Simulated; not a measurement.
**AlPH (quartet): correlated methods under varied settings at scale of all distances = 1.300**

Aim: run AlPH (quartet) at one geometry under a spread of methods and options, and see what each costs and gives.

Method: the settings change from run to run; program: unnamed code, Gaussian basis.

16 further runs of the same task are left out: 11 that didn't finish, 5 set aside as unsound or not needed.

### Step 1. What is computed

The geometry derives from a PBE0/def2-TZVP stationary point (not a proven minimum). All distances are scaled together.

3 atoms, charge 0, spin multiplicity 4.

Atoms are counted from 1 here; the program's logs count them from 0.

No contacts short enough for the rule that draws bonds.

### Step 2. CCSD on UHF/6-31G*

in.yaml reads:

```yaml
crystal:
  periodic: [false, false, false]
  atoms:
    - {symbol: Al, position_ang: [0.000000, -0.140005, 1.609026]}
    - {symbol: P, position_ang: [0.000000, 0.066312, -1.486208]}
    - {symbol: H, position_ang: [0.000000, 1.710050, 2.598826]}
basis:
  gaussian: {orbitals: "6-31G*"}
magnetization: {spin_polarized: true, initial_magnetization: 3}
correlation: {method: ccsd, electrons: valence}
output: {forces: true}
```

Command:

```sh
dft run in.yaml --threads 1 --pin off --events-out ev --progress --plain --max-ram 2393MiB
```

Log (excerpt; [...] marks lines left out):

```text
Functional definition: HF
  name "HF"
  cite "Fock, Z. Phys. 61, 126 (1930) doi:10.1007/BF01340294"
  parent pbe
[...]
362 factors; integrals over basis functions are off by at most 4.8e-4 eV
[...]
mean field -15867.06828222 eV, -583.1040042864 hartree, gradient 1.7e-6 eV, S^2 3.909153; 8 other end points of the search recorded, 0 dependent functions left out
determinant -15867.06828222 eV, -583.1040042864 hartree, with singles and doubles -15870.86578596 eV, -583.2435599748 hartree
determinant -15865.50270884 eV, -583.0464705260 hartree, with singles and doubles -15869.26682818 eV, -583.1847993603 hartree
determinant -15865.48685249 eV, -583.0458878156 hartree, with singles and doubles -15868.91922000 eV, -583.1720249952 hartree
determinant -15865.38547562 eV, -583.0421622846 hartree, with singles and doubles -15868.88541506 eV, -583.1707826864 hartree
determinant -15864.87627677 eV, -583.0234495718 hartree, with singles and doubles -15868.59401823 eV, -583.1600740506 hartree
10 core orbitals not correlated: weight in the atoms' cores, before any rotation towards them, 1.000 or more for the frozen orbitals, at most 0.000 for the correlated occupied ones
reference -15867.06828222 eV, -583.1040042864 hartree; 6, 3 occupied and 24, 27 virtual orbitals, 362 factors
second order -2.74491308 eV of doubles, -0.00000000 eV of singles
cycle   1  -3.79737766 eV  change    1.3e-4 eV  update   2.1e-3
[...]
cycle  14  -3.79832852 eV  change    1.0e-7 eV  update   2.7e-7
[...]
Total energy: -15870.86661074 eV, -583.2435902851 hartree
Atom 0 at     0.000000    -0.140005     1.609026 Å, force     0.000000     1.664347     0.599403 eV/Å
Atom 1 at     0.000000     0.066312    -1.486208 Å, force     0.000000     0.004002     0.337517 eV/Å
Atom 2 at     0.000000     1.710050     2.598826 Å, force    -0.000000    -1.668349    -0.936920 eV/Å
Dipole moment:    -0.000000    -0.245423    -0.096613 e Å
```

Wall time 5.5 s (1 thread of Intel Xeon Platinum 8259CL at 2.50GHz, shared host).

From the report: ⟨S²⟩ of the determinant 3.909 (pure quartet: 3.75); correlation -3.7983 eV; T1 0.035; largest double amplitude 0.10.

### Step 3. CCSDT(Q) on ROHF/6-31G

in.yaml reads:

```yaml
crystal:
  periodic: [false, false, false]
  atoms:
    - {symbol: Al, position_ang: [0.000000, -0.140005, 1.609026]}
    - {symbol: P, position_ang: [0.000000, 0.066312, -1.486208]}
    - {symbol: H, position_ang: [0.000000, 1.710050, 2.598826]}
basis:
  gaussian: {orbitals: 6-31G}
magnetization: {spin_polarized: false, initial_magnetization: 3}
correlation: {method: ccsdt_q, electrons: outside_noble_gas}
accuracy: high
```

Launched as before.

Log (excerpt; [...] marks lines left out):

```text
Functional definition: HF
  name "HF"
  cite "Fock, Z. Phys. 61, 126 (1930) doi:10.1007/BF01340294"
  parent pbe
[...]
570 factors; integrals over basis functions are off by at most 3.7e-9 eV
[...]
mean field -15866.61990148 eV, -583.0875265982 hartree, gradient 1.4e-8 eV, S^2 3.750000; 9 other end points of the search recorded, 0 dependent functions left out
[...]
determinant -15866.61990148 eV, -583.0875265982 hartree, with singles and doubles -15868.73551134 eV, -583.1652738266 hartree
determinant -15864.32051919 eV, -583.0030258577 hartree, with singles and doubles -15867.35077929 eV, -583.1143858622 hartree
determinant -15864.18553113 eV, -582.9980651378 hartree, with singles and doubles -15866.81860040 eV, -583.0948286489 hartree
determinant -15863.61932016 eV, -582.9772572684 hartree, with singles and doubles -15866.86452547 eV, -583.0965163640 hartree
10 core orbitals not correlated: weight in the atoms' cores, before any rotation towards them, 1.000 or more for the frozen orbitals, at most 0.000 for the correlated occupied ones
reference -15866.61990148 eV, -583.0875265982 hartree; 6, 3 occupied and 12, 15 virtual orbitals, 570 factors
second order -1.30168341 eV of doubles, -0.02709759 eV of singles
cycle   1  -1.75201892 eV  change   -4.2e-1 eV  update   8.6e-2
[...]
cycle  35  -2.17672584 eV  change   2.0e-10 eV  update  7.1e-10
perturbative correction -0.00259987 eV, -0.0000955435 hartree
Total energy: -15868.79922719 eV, -583.1676153408 hartree
```

Run time: 15 s. Hardware: 1 thread of Intel Xeon Platinum 8259CL at 2.50GHz, shared host.

From the report: correlation -2.1793 eV; T1 0.066; largest double amplitude 0.11.

### Step 4. BCCD(T) on ROHF/6-31G

Changes to in.yaml since step 3:

```diff
@@ -9,3 +9,3 @@
 magnetization: {spin_polarized: false, initial_magnetization: 3}
-correlation: {method: ccsdt_q, electrons: outside_noble_gas}
-accuracy: high
+hamiltonian: {pseudopotentials: {relativity: none}}
+correlation: {method: bccd_t, electrons: outside_noble_gas}
```

Launched as before.

Log (excerpt; [...] marks lines left out):

```text
Functional definition: HF
  name "HF"
  cite "Fock, Z. Phys. 61, 126 (1930) doi:10.1007/BF01340294"
  parent pbe
[...]
310 factors; integrals over basis functions are off by at most 1.1e-4 eV
[...]
mean field -15866.61983557 eV, -583.0875241758 hartree, gradient 8.1e-7 eV, S^2 3.750000; 9 other end points of the search recorded, 0 dependent functions left out
[...]
determinant -15866.61983557 eV, -583.0875241758 hartree, with singles and doubles -15868.73545656 eV, -583.1652718135 hartree
determinant -15864.32045688 eV, -583.0030235679 hartree, with singles and doubles -15867.35070956 eV, -583.1143832997 hartree
determinant -15864.18544628 eV, -582.9980620198 hartree, with singles and doubles -15866.81854521 eV, -583.0948266205 hartree
determinant -15863.61922449 eV, -582.9772537527 hartree, with singles and doubles -15866.86444922 eV, -583.0965135620 hartree
10 core orbitals not correlated: weight in the atoms' cores, before any rotation towards them, 1.000 or more for the frozen orbitals, at most 0.000 for the correlated occupied ones
reference -15866.61983557 eV, -583.0875241758 hartree; 6, 3 occupied and 12, 15 virtual orbitals, 310 factors
second order -1.30164896 eV of doubles, -0.02710007 eV of singles
cycle   1  -2.13757925 eV  change   -2.2e-2 eV  update   2.0e-2
[...]
cycle  13  -2.11717755 eV  change   -2.5e-6 eV  update   5.3e-6
perturbative correction -0.03873805 eV, -0.0014235969 hartree
Total energy: -15868.77575116 eV, -583.1667526125 hartree
```

It took 4.6 s on 1 thread of Intel Xeon Platinum 8259CL at 2.50GHz, shared host.

From the report: correlation -2.1559 eV; largest double amplitude 0.10.

### Step 5. BCCD(T) on ROHF/aug-cc-pVDZ

Changes to in.yaml since step 4:

```diff
@@ -7,5 +7,4 @@
 basis:
-  gaussian: {orbitals: 6-31G}
+  gaussian: {orbitals: aug-cc-pVDZ}
 magnetization: {spin_polarized: false, initial_magnetization: 3}
-hamiltonian: {pseudopotentials: {relativity: none}}
 correlation: {method: bccd_t, electrons: outside_noble_gas}
```

The command is unchanged.

Log (excerpt; [...] marks lines left out):

```text
Functional definition: HF
  name "HF"
  cite "Fock, Z. Phys. 61, 126 (1930) doi:10.1007/BF01340294"
  parent pbe
[...]
636 factors; integrals over basis functions are off by at most 4.9e-4 eV
[...]
mean field -15867.93134252 eV, -583.1357211676 hartree, gradient 2.6e-6 eV, S^2 3.750000; 7 other end points of the search recorded, 0 dependent functions left out
[...]
determinant -15867.93134252 eV, -583.1357211676 hartree, with singles and doubles -15872.69162718 eV, -583.3106584021 hartree
determinant -15865.67539373 eV, -583.0528165785 hartree, with singles and doubles -15871.11383822 eV, -583.2526757272 hartree
determinant -15865.60664494 eV, -583.0502901071 hartree, with singles and doubles -15870.60453549 eV, -583.2339591971 hartree
determinant -15864.92664667 eV, -583.0253006315 hartree, with singles and doubles -15870.45178200 eV, -583.2283456101 hartree
10 core orbitals not correlated: weight in the atoms' cores, before any rotation towards them, 1.000 or more for the frozen orbitals, at most 0.000 for the correlated occupied ones
reference -15867.93134252 eV, -583.1357211676 hartree; 6, 3 occupied and 47, 50 virtual orbitals, 636 factors
second order -3.53838661 eV of doubles, -0.03320420 eV of singles
cycle   1  -4.75086119 eV  change   -1.2e-1 eV  update   2.8e-2
[...]
cycle  14  -4.73656929 eV  change    1.0e-6 eV  update   5.8e-6
perturbative correction -0.14405653 eV, -0.0052939797 hartree
Total energy: -15872.81196834 eV, -583.3150808582 hartree
```

Wall time 21 s (1 thread of Intel Xeon Platinum 8259CL at 2.50GHz, shared host).

From the report: correlation -4.8806 eV; largest double amplitude 0.04.

### Step 6. MRCISD+Q(5,5)/def2-SVP

Changes to in.yaml since step 5:

```diff
@@ -7,4 +7,4 @@
 basis:
-  gaussian: {orbitals: aug-cc-pVDZ}
+  gaussian: {orbitals: def2-SVP, fitting: {mean_field: def2-universal-jkfit}}
 magnetization: {spin_polarized: false, initial_magnetization: 3}
-correlation: {method: bccd_t, electrons: outside_noble_gas}
+correlation: {method: fic_mrcisd_q, electrons: outside_noble_gas, active_space: {window: {electrons: 5, orbitals: 5}}}
```

Same command.

Log:

```text
Functional definition: HF
  name "HF"
  cite "Fock, Z. Phys. 61, 126 (1930) doi:10.1007/BF01340294"
  parent pbe
  exchange = exact_x
  correlation = 0
274 factors; integrals over basis functions are off by at most 5.1e-1 eV
mean field evaluation 1: about -15861.6368 eV, gradient 6.9e0 eV
mean field evaluation 2: about -15862.2685 eV, gradient 2.2e0 eV
mean field evaluation 4: about -15862.5188 eV, gradient 1.0e0 eV
mean field evaluation 8: about -15862.5923 eV, gradient 8.5e-7 eV
mean field evaluation 16: about -15860.1929 eV, gradient 4.6e0 eV
mean field evaluation 32: about -15859.9955 eV, gradient 9.5e-3 eV
mean field evaluation 64: about -15859.6443 eV, gradient 3.9e0 eV
mean field -15862.59227943 eV, -582.9395142179 hartree, gradient 8.5e-7 eV, S^2 3.750000; 7 other end points of the search recorded, 0 dependent functions left out
reference -15862.59227943 eV, -582.9395142179 hartree; 16, 13 occupied and 25, 28 virtual orbitals, 274 factors
state -15863.14004434 eV, -582.9596442068 hartree
contracted CI cycle   1: correlation 0.00000000 eV, 0.0000000000 hartree, residual 1.22e1 eV
contracted CI cycle   2: correlation -3.40256556 eV, -0.1250419781 hartree, residual 1.79e0 eV
contracted CI cycle   3: correlation -3.50176472 eV, -0.1286874797 hartree, residual 6.73e-1 eV
contracted CI cycle   4: correlation -3.51629829 eV, -0.1292215788 hartree, residual 2.76e-1 eV
contracted CI cycle   5: correlation -3.51836507 eV, -0.1292975315 hartree, residual 9.65e-2 eV
contracted CI cycle   6: correlation -3.51864757 eV, -0.1293079132 hartree, residual 3.98e-2 eV
contracted CI cycle   7: correlation -3.51869668 eV, -0.1293097179 hartree, residual 1.43e-2 eV
contracted CI cycle   8: correlation -3.51870288 eV, -0.1293099459 hartree, residual 5.47e-3 eV
contracted CI cycle   9: correlation -3.51870381 eV, -0.1293099799 hartree, residual 2.04e-3 eV
contracted CI cycle  10: correlation -3.51870392 eV, -0.1293099841 hartree, residual 8.98e-4 eV
contracted CI cycle  11: correlation -3.51870394 eV, -0.1293099848 hartree, residual 3.25e-4 eV
state -15863.14004434 eV, -582.9596442068 hartree; corrected -15867.04409676 eV, -583.1031154871 hartree
state -15863.08767745 eV, -582.9577197594 hartree
contracted CI cycle   1: correlation 0.00000000 eV, 0.0000000000 hartree, residual 1.25e1 eV
contracted CI cycle   2: correlation -3.44616570 eV, -0.1266442536 hartree, residual 1.92e0 eV
contracted CI cycle   3: correlation -3.56371541 eV, -0.1309641256 hartree, residual 6.86e-1 eV
contracted CI cycle   4: correlation -3.58038037 eV, -0.1315765517 hartree, residual 2.64e-1 eV
contracted CI cycle   5: correlation -3.58241493 eV, -0.1316513206 hartree, residual 8.26e-2 eV
contracted CI cycle   6: correlation -3.58261997 eV, -0.1316588556 hartree, residual 3.04e-2 eV
contracted CI cycle   7: correlation -3.58264960 eV, -0.1316599443 hartree, residual 1.13e-2 eV
contracted CI cycle   8: correlation -3.58265379 eV, -0.1316600982 hartree, residual 4.55e-3 eV
contracted CI cycle   9: correlation -3.58265443 eV, -0.1316601218 hartree, residual 1.72e-3 eV
contracted CI cycle  10: correlation -3.58265452 eV, -0.1316601253 hartree, residual 6.22e-4 eV
state -15863.08767745 eV, -582.9577197594 hartree; corrected -15867.04497788 eV, -583.1031478678 hartree
state -15863.08767745 eV, -582.9577197594 hartree; corrected -15867.04497788 eV, -583.1031478678 hartree
the orbitals are reached from a further start. From the first start the search ends at -15863.14004154 eV, -582.9596441041 hartree
WARN: the results are in doubt because another end's mean lies 0.052 eV lower, and its corrected mean 0.001 eV higher
Total energy: -15867.04497788 eV, -583.1031478678 hartree
In doubt: another end's mean lies 0.052 eV lower, and its corrected mean 0.001 eV higher
```

It took 4 s on 1 thread of Intel Xeon Platinum 8259CL at 2.50GHz, shared host.

From the report: 17 determinants; active occupations 1.92, 1.00, 1.00, 1.00, 0.08. Mind the lines of doubt at the end of the log.

(Continued in part 2 of 2.)
